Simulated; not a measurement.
MoSe$_{2}$ (P6_3/mmc): measured values beside static-lattice DFT from the program (plane waves, PAW), each functional on its own relaxed cell.

Basis and source of the measured values:
- a, c: room temperature; 300 K; as given in arXiv:1605.07067
- gap: bulk 2H; room temperature; as given in Carlos M. O. Bastos, Rafael Besse, Juarez L. F. Da Silva et al., Physical Review Materials (2019), arXiv:1903.08112

| quantity | measured | PBE+D3(BJ) |
|---|---|---|
| a (Å) | 3.289 | ? |
| c (Å) | 12.927 | ? |
| gap (eV) | 1.09 | ? |

What belongs in the gaps?


- a (Å), PBE+D3(BJ): 3.277
- c (Å), PBE+D3(BJ): 12.726
- gap (eV), PBE+D3(BJ): 0.73

Where the basis is not the static lattice, differences also hold thermal and zero-point effects, which the calculations leave out.

The cell was relaxed under the symmetry of its start. Rows with no word on spin ran without spin polarisation. Spin–orbit coupling is left out wherever it is not named.

Potentials: the earlier of the program's two PAW sets.

The program is a plane-wave DFT code.
